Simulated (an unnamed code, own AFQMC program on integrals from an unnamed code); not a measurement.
# C₂H₄S (singlet): AFQMC on the coupled-cluster ladder as a fragment species, def2-TZVP, part 2 of 2

unnamed code, Gaussian basis, and an in-house AFQMC program on its integrals; all values are calculated; def2-TZVP, frozen cores.

## (13) CCSD(T) on UHF

Contents of in.yaml:

```yaml
crystal:
  periodic: [false, false, false]
  atoms:
    - {symbol: C, position_ang: [-0.842109, 1.172138, -0.842026]}
    - {symbol: S, position_ang: [0.472063, 0.709820, 0.002160]}
    - {symbol: C, position_ang: [0.426379, -0.791222, 0.633188]}
    - {symbol: H, position_ang: [-1.717363, 0.538754, -0.994525]}
    - {symbol: H, position_ang: [-0.792550, 2.178438, -1.255756]}
    - {symbol: H, position_ang: [1.313803, -1.081812, 1.193815]}
    - {symbol: H, position_ang: [-0.418424, -1.471715, 0.516043]}
basis:
  gaussian: {orbitals: def2-TZVP}
magnetization: {spin_polarized: true, initial_magnetization: 0}
correlation: {method: ccsd_t, electrons: outside_noble_gas, hamiltonian_folder: ham}
```

Started as:

```
$ dft run in.yaml --threads 1 --pin off --events-out ev --progress --plain --max-ram 16896MiB --backend cuda --devices 0, --max-vram 18GiB
```

The log of the run, cut to the lines that bear on the results:

```text
Functional definition: HF
  name "HF"
  cite "Fock, Z. Phys. 61, 126 (1930) doi:10.1007/BF01340294"
  parent pbe
[...]
815 factors; integrals over basis functions are off by at most 1.2e-3 eV
[...]
mean field -12940.29220583 eV, -475.5469673190 hartree, gradient 3.0e-6 eV, S^2 0.716169; 5 other end points of the search recorded, 0 dependent functions left out
determinant -12940.29220583 eV, -475.5469673190 hartree, with singles and doubles -12954.58946913 eV, -476.0723820545 hartree
determinant -12936.87512131 eV, -475.4213917792 hartree, with singles and doubles -12952.04541242 eV, -475.9788896947 hartree
determinant -12939.80910232 eV, -475.5292135926 hartree, with singles and doubles -12954.75016069 eV, -476.0782873603 hartree
7 core orbitals not correlated: weight in the atoms' cores, before any rotation towards them, 1.000 or more for the frozen orbitals, at most 0.000 for the correlated occupied ones
reference -12940.29220583 eV, -475.5469673190 hartree; 9, 9 occupied and 107, 107 virtual orbitals, 815 factors
second order -12.83414082 eV of doubles, -0.00000000 eV of singles
cycle   1  -14.17852616 eV  change   -8.6e-1 eV  update   2.6e-2
[...]
cycle  10  -14.26240416 eV  change    1.2e-6 eV  update   1.6e-5
perturbative correction -0.75856412 eV, -0.0278767171 hartree
Total energy: -12955.31317411 eV, -476.0989777218 hartree
```

Wall time 13 s (1 × NVIDIA H100 80GB HBM3 with 1 thread of AMD EPYC 7R13 (Zen 3), shared host); peak host memory 2.3 GiB.

From the report: ⟨S²⟩ of the determinant 0.716 (pure singlet: 0.00); correlation -15.0210 eV; T1 0.061; largest double amplitude 0.12. The determinant is far from a pure spin state, so its energy mixes those of several spin states (harmless only where they are near-degenerate, as at dissociation).

This run also writes the integrals to the folder ham.

## (14) Phaseless AFQMC, CISD trial on UHF

It reads the integrals that the CCSD(T) run on this determinant wrote.

Started as:

```
$ afqmc ham --method phaseless --trial cisd --walkers 2300 --populations 20 --least-time 60 --time-step 0.005 --steps-per-block 50 --equilibration-blocks 28 --max-blocks 4000 --target-error 0.00026 --factor-cut 1e-05 --start spin_pure --seed 2415 --release-times 0.24,0.51,0.99,1.5 --release-step 0.03 --release-every 4 --taylor-order 6
```

The log of the run:

```text
orbitals 116  electrons 9 9  factors 814 of 815
reference energy -475.54696732 Eh
CCSD correlation -0.52413411 Eh in 14 cycles, weight of the determinant in the CISD state 0.7072
energy of the start -475.964045 Eh
 block  time / (1/Eh)  mean weight  energy / Eh
     1     0.250  1.0011  -476.018610
     2     0.500  1.0009  -476.052419
     3     0.750  1.0005  -476.071744
     4     1.000  1.0006  -476.082552
     5     1.250  1.0008  -476.089084
     6     1.500  1.0000  -476.093045
     7     1.750  1.0000  -476.097655
     8     2.000  1.0003  -476.098968
     9     2.250  0.9999  -476.097523
    10     2.500  1.0000  -476.098947
    11     2.750  0.9997  -476.101813
    13     3.250  1.0003  -476.102362
    15     3.750  0.9996  -476.106690
    17     4.250  1.0001  -476.108092
    19     4.750  0.9999  -476.108634
    21     5.250  1.0006  -476.109074
    23     5.750  0.9999  -476.105633
    25     6.250  0.9999  -476.106228
    27     6.750  0.9997  -476.106655
    29     7.250  0.9999  -476.106059
    31     7.750  1.0000  -476.103311
    33     8.250  0.9999  -476.109397
    35     8.750  0.9995  -476.106775
    37     9.250  0.9999  -476.104302
    39     9.750  0.9999  -476.106960
    41    10.250  1.0000  -476.108596
    43    10.750  0.9998  -476.110001
    45    11.250  1.0006  -476.109641
    47    11.750  0.9999  -476.106311
    49    12.250  1.0000  -476.104776
    51    12.750  1.0000  -476.106335
    53    13.250  1.0004  -476.104094
    55    13.750  0.9996  -476.103400
    57    14.250  1.0000  -476.105950
    59    14.750  1.0010  -476.103169
    61    15.250  0.9997  -476.104533
    63    15.750  0.9996  -476.105503
    65    16.250  1.0003  -476.109119
    67    16.750  0.9995  -476.107612
    69    17.250  1.0005  -476.107108
    71    17.750  0.9994  -476.105644
    73    18.250  1.0006  -476.107177
    75    18.750  0.9996  -476.103629
    77    19.250  1.0007  -476.102177
    79    19.750  1.0001  -476.102931
    81    20.250  0.9997  -476.103918
    83    20.750  1.0005  -476.106740
    85    21.250  1.0000  -476.101460
    87    21.750  1.0003  -476.106033
error from the spread of 20 populations
released: time / (1/Eh)  energy / Eh  error  mean overlap
  0.24  -476.107252  0.000589  0.9889
  0.51  -476.106594  0.000824  0.9847
  0.99  -476.107532  0.000894  0.9785
  1.50  -476.105853  0.001272  0.9871
energy -476.106096 +/- 0.000616 Eh
```

Energy -12955.5069 ± 0.0168 eV. Caveats: constraint bias not in the error; error above the target.

## (15) AFQMC on the ladder

On the RHF determinant, counted from CCSD(T) (a yardstick, not exact):

```tsv
level	energy (eV)	from CCSD(T) (kcal/mol)	statistical error (kcal/mol)
HF	-12939.8091	+360.48	
MP2	-12953.8562	+36.55	
CCSD	-12954.6353	+18.58	
CCSD(T)	-12955.4410	0.00	
Phaseless AFQMC, CISD trial, step 0.005, 2300 walkers	-12955.4808	-0.92	0.19
```

On the UHF determinant, counted from CCSD(T) (a yardstick, not exact):

```tsv
level	energy (eV)	from CCSD(T) (kcal/mol)	statistical error (kcal/mol)
HF	-12940.2922	+346.39	
MP2	-12953.1263	+50.43	
CCSD	-12954.5546	+17.49	
CCSD(T)	-12955.3132	0.00	
Phaseless AFQMC, CISD trial, step 0.005, 2300 walkers	-12955.5069	-4.47	0.39
```

The functionals' totals stand on their own zeros and serve differences with other points: PBE -12966.090 eV; r2SCAN -12971.496 eV; PBE0 -12967.027 eV; B3LYP -12974.137 eV; wB97M-V -12971.542 eV; B2PLYP -12967.743 eV.

## (16) Summary of results

This closing draws on all 2 parts.

```
                                       quantity                  value
Phaseless AFQMC, CISD trial on RHF from CCSD(T)  -0.92 ± 0.19 kcal/mol
Phaseless AFQMC, CISD trial on UHF from CCSD(T)  -4.47 ± 0.39 kcal/mol
```

**Reading.** On RHF the phaseless walk with the CISD trial lies -0.92 kcal/mol from CCSD(T), 5 times its error bar. On UHF the phaseless walk with the CISD trial lies -4.47 kcal/mol from CCSD(T), 12 times its error bar. Error bars are statistical and leave out the constraint, the time step and what remains of the start.
